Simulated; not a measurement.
# Zinc-blende CuI: how far can PBE be trusted?

Programs: an electronic-structure code.

```
property                                                     PBE     LDA  PBEsol  r²SCAN          reference  PBE less reference
-------------------------------------------------  -------------  ------  ------  ------  -----------------  ------------------
lattice parameter a (Å)                                    6.079   5.862   5.939   6.023             6.053*             +0.43 %
bulk modulus B0 (GPa)                                       39.0    56.8    49.4    43.8              36.6*              +6.6 %
cohesive energy (eV/atom)                                   2.56    3.34    2.94    2.77        2.67 ± 0.03          not scored
band gap (eV), at the measured cell, all with SOC  0.99 (direct)    0.79    0.87    1.49  3.12* (2.95–3.12)            -2.13 eV
high-frequency dielectric constant                          6.37       –       –    5.70              4.84*               +32 %
static dielectric constant                                  8.07       –       –    7.05                  –                   –
Born effective charge (magnitude) (e)                       1.11       –       –    1.04                  –                   –
zone-centre TO phonon frequency (cm⁻¹)                       123     156       –     130                132              -6.8 %
zone-centre LO phonon frequency (cm⁻¹)                       138       –       –     144                149              -7.4 %
elastic constant C11 (GPa)                                  50.9    71.1    62.3    55.9                  –                   –
elastic constant C44 (GPa)                                  21.7    26.8    24.1    22.8                  –                   –
polycrystal shear modulus (GPa)                             15.2    18.6    16.7    15.8                  –                   –
enthalpy of formation (eV/atom)                           -0.142  -0.109  -0.114  -0.192     -0.352 ± 0.01*      +0.210 eV/atom
```

PBE is well off the measurement for the band gap (-2.13 eV); high-frequency dielectric constant (+32 %); zone-centre TO phonon frequency (-6.8 %, at least halved by r²SCAN); zone-centre LO phonon frequency (-7.4 %, at least halved by r²SCAN); formation enthalpy (+0.210 eV/atom).  In between, or not called against an uncorrected reference: lattice constant a (+0.43 %), bulk modulus (+6.6 %). Where no measured value is used, PBE differs from r²SCAN by +14.5 % in the static dielectric constant; from r²SCAN by +6.7 % in the Born effective charge (magnitude); from r²SCAN by -8.9 % in the elastic constant C11; from r²SCAN by -4.8 % in the elastic constant C44; from r²SCAN by -3.8 % in the Voigt–Reuss–Hill shear modulus.

A star marks values at room or unstated temperature without corrections; heat and zero-point motion as a rule enlarge cells and lower moduli and gaps.

Low-temperature values still hold zero-point motion unless their source removed it.

Called good within 2.0 % for the zone-centre TO phonon frequency, 2.0 % for the zone-centre LO phonon frequency.

Called well off beyond 0.55 eV for the band gap, 25 % for the high-frequency dielectric constant, 5.0 % for the zone-centre TO phonon frequency, 5.0 % for the zone-centre LO phonon frequency, 0.132 eV/atom for the formation enthalpy (bounds picked here from the quality of each reference); against an uncorrected reference the lattice constant a is called beyond 0.5 % where a correction would as a rule widen the miss, else beyond 3 %; against an uncorrected reference the bulk modulus is called beyond 10 % where a correction would as a rule widen the miss, else beyond 20 %.

Not scored: cohesive energy (spin–orbit coupling left out).

Brackets give the range of the sources taken for a reference, where it is wide.

Free atoms are spin-polarised, in the lowest state found; at levels without +SOC their spin–orbit coupling is left out.

Except in the band-gap row, spin–orbit coupling is left out, also for the solids with elements from indium on (zinc-blende CuI); its size isn't shown.

Differences are worked out from the printed values.

The references are measured values: lattice constant a temperature unstated, bulk modulus temperature unstated, cohesive energy derived from tabulated measurements, band gap temperature unstated, high-frequency dielectric constant temperature unstated, zone-centre TO phonon frequency low temperature, zone-centre LO phonon frequency low temperature, formation enthalpy room temperature, unchecked.

Unless a row names a cell, each level is at its own relaxed cell.

Density-functional gaps are differences of (generalised) Kohn–Sham levels.

The program's density-functional and Hartree–Fock values are scalar-relativistic unless marked +SOC, with PAW data made under PBE.

References as tabulated in arXiv:2305.18931; Gopakumar et al. (2017), arXiv:1612.07068; Abedi et al. (2022), arXiv:2211.14644; Li et al. (2018), arXiv:1803.04771 and others. Worked out here from the CRC Handbook's enthalpies at 298 K, with a Debye model for the thermal and zero-point parts: CuI.
